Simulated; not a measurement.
# SiP2H (doublet): trial inputs and their diagnosis

2 inputs are run for SiP2H (doublet) as typed; the log has to tell whether the result can be used and what must change.

Program: an electronic-structure code, Gaussian basis. Level of theory: the settings change from run to run. These are calculated values, not measurements.

17 further runs of the same task are left out: 3 that didn't finish, 14 set aside as unsound or not needed. Runs told in other sessions of the task aren't counted.

### Step 1. What is computed

The geometry is a PBE0/def2-TZVP stationary point (not a proven minimum).

4 atoms, charge 0, spin multiplicity 2.

Atoms are counted from 1 here; the program's logs count them from 0.

Bond lengths: P1–P2 1.915 Å, P2–Si3 2.173 Å, Si3–H4 1.525 Å. Angles: P1–P2–Si3 165.2°, P2–Si3–H4 85.8°.

### Step 2. Try 1

Contents of in.yaml:

```yaml
crystal:
  periodic: [false, false, false]
  atoms:
    - {symbol: P, position_ang: [0.000000, -0.059059, 1.943693]}
    - {symbol: P, position_ang: [0.000000, 0.156690, 0.040834]}
    - {symbol: Si, position_ang: [0.000000, -0.156639, -2.108997]}
    - {symbol: H, position_ang: [0.000000, 1.364462, -2.218417]}
basis:
  gaussian: {orbitals: cc-pVDZ}
magnetization: {spin_polarized: false, initial_magnetization: 1}
correlation: {method: ccsd_t, frozen_orbitals: {P: 20}}
scf: {lower_state_search: off}
output: {forces: true}
```

Command:

```sh
$ dft run in.yaml --threads 1 --pin off --events-out ev --progress --plain --max-ram 2393MiB
```

Standard output:

```text
Functional definition: HF
  name "HF"
  cite "Fock, Z. Phys. 61, 126 (1930) doi:10.1007/BF01340294"
  parent pbe
  exchange = exact_x
  correlation = 0
these checks for a lower state are left out or cut short: starts, cluster_reference, orbital_swaps, neighbouring_geometries, increment
Error: "frozen_orbitals" has no count for Si
```

Run time: 0.03 s. Hardware: 1 thread of Arm Neoverse V1, shared host.

What is wrong: The run was refused. The frozen-orbital counts are incomplete or too large. To mend it, leave frozen_orbitals out, or give each element a count that its core has.

### Step 3. Try 2

Contents of in.yaml:

```yaml
crystal:
  periodic: [false, false, false]
  atoms:
    - {symbol: P, position_ang: [0.000000, -0.111604, 3.672997]}
    - {symbol: P, position_ang: [0.000000, 0.296097, 0.077164]}
    - {symbol: Si, position_ang: [0.000000, -0.296001, -3.985372]}
    - {symbol: H, position_ang: [0.000000, 2.578424, -4.192143]}
basis:
  gaussian: {orbitals: cc-pVDZ}
magnetization: {spin_polarized: false, initial_magnetization: 1}
correlation: {method: ccsd, electrons: outside_noble_gas}
accuracy: high
```

The command is unchanged.

Standard output:

```text
Functional definition: HF
  name "HF"
  cite "Fock, Z. Phys. 61, 126 (1930) doi:10.1007/BF01340294"
  parent pbe
  exchange = exact_x
  correlation = 0
1114 factors; integrals over basis functions are off by at most 4.0e-9 eV
mean field evaluation 1: about -26399.2294 eV, gradient 1.9e1 eV
mean field evaluation 2: about -26399.2569 eV, gradient 1.9e1 eV
mean field evaluation 4: about -26401.8402 eV, gradient 1.8e1 eV
mean field evaluation 8: about -26404.9720 eV, gradient 4.4e0 eV
mean field evaluation 16: about -26407.6014 eV, gradient 5.3e0 eV
mean field evaluation 32: about -26407.8456 eV, gradient 2.2e-1 eV
mean field evaluation 64: about -26405.2421 eV, gradient 8.4e-1 eV
mean field evaluation 96: about -26405.1546 eV, gradient 1.7e-1 eV
mean field evaluation 128: about -26407.6092 eV, gradient 3.4e-2 eV
mean field evaluation 160: about -26406.6604 eV, gradient 2.5e-2 eV
mean field evaluation 192: about -26407.5728 eV, gradient 1.6e-1 eV
mean field evaluation 224: about -26407.6049 eV, gradient 1.1e-1 eV
mean field evaluation 256: about -26402.6025 eV, gradient 1.6e1 eV
mean field evaluation 288: about -26407.6632 eV, gradient 1.6e-6 eV
mean field evaluation 320: about -26407.8204 eV, gradient 4.7e-5 eV
mean field evaluation 352: about -26407.7349 eV, gradient 3.4e-2 eV
mean field evaluation 384: about -26405.6785 eV, gradient 2.9e-1 eV
mean field evaluation 416: about -26407.5143 eV, gradient 1.6e-4 eV
mean field evaluation 448: about -26406.6605 eV, gradient 1.2e-2 eV
mean field evaluation 480: about -26407.8317 eV, gradient 2.8e-8 eV
mean field evaluation 512: about -26407.8454 eV, gradient 4.7e-2 eV
mean field evaluation 544: about -26407.8253 eV, gradient 1.3e0 eV
mean field evaluation 576: about -26407.8451 eV, gradient 1.8e-2 eV
mean field evaluation 608: about -26407.8424 eV, gradient 4.9e-2 eV
mean field evaluation 640: about -26407.8452 eV, gradient 2.8e-2 eV
mean field evaluation 672: about -26407.6695 eV, gradient 1.3e-1 eV
mean field evaluation 704: about -26407.8449 eV, gradient 5.1e-2 eV
mean field evaluation 736: about -26407.6084 eV, gradient 5.8e-2 eV
mean field evaluation 768: about -26407.1491 eV, gradient 9.0e0 eV
mean field evaluation 800: about -26407.8449 eV, gradient 8.6e-2 eV
mean field evaluation 832: about -26405.8854 eV, gradient 5.5e0 eV
mean field evaluation 864: about -26407.8438 eV, gradient 5.1e-2 eV
mean field evaluation 896: about -26407.8468 eV, gradient 4.3e-2 eV
mean field evaluation 928: about -26404.3309 eV, gradient 1.3e1 eV
mean field evaluation 960: about -26405.6792 eV, gradient 3.4e0 eV
mean field evaluation 992: about -26407.7214 eV, gradient 2.1e-2 eV
mean field evaluation 1024: about -26404.1604 eV, gradient 1.5e1 eV
mean field evaluation 1056: about -26407.3911 eV, gradient 4.0e-1 eV
mean field evaluation 1088: about -26407.4238 eV, gradient 8.2e-1 eV
mean field evaluation 1120: about -26407.3346 eV, gradient 1.7e-1 eV
mean field evaluation 1152: about -26407.3241 eV, gradient 3.1e-1 eV
mean field evaluation 1184: about -26407.4206 eV, gradient 2.7e-1 eV
Error: SIGTERM received: run cancelled behind 1192 evaluations of the mean field
```

Wall time 79 s (1 thread of Arm Neoverse V1, shared host).

Diagnosis: The run was cut at its time limit. The coordinates are scaled by the bohr-ångström factor. The shortest distance is 2.88 Å, against 1.53 Å in the geometry of step 1. To mend it, restore the coordinates in ångström.

### Step 4. Summary

```
try                    level                  ended                                                   cause    time
  1  CCSD(T) on ROHF/cc-pVDZ                refused   the frozen-orbital counts are incomplete or too large  0.03 s
  2     CCSD on ROHF/cc-pVDZ  cut at its time limit  the coordinates are scaled by the bohr-ångström factor    79 s
```

1 refused, 1 cut at its time limit.
